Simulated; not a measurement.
LiTaO3 (R3c, No. 161), treated with r²SCAN (PAW).

Settings: plane-wave cutoff 560 eV, 8×8×8 k mesh, Fermi–Dirac smearing 0.01 eV, scalar-relativistic PAW data made under PBE.

Computed at the level's own relaxed cell.

### Question
Estimate the band gap, lattice constant a and c axis length that the calculation returns.

### Answer

band gap: 4.37 eV (on the SCF k mesh)
lattice constant a: 5.136 Å
c axis length: 13.794 Å

Measured, for comparison: band gap 3.93 eV (temperature not stated, no zero-point or thermal correction, experimental column, as cited; as tabulated in Simsek et al. (2012), arXiv:1204.4024).

Spin–orbit coupling is not included.

Static lattice: no zero-point or thermal effects.

Computing time: about 3 core-minutes (a rough figure).

The program is a code for electronic structure.
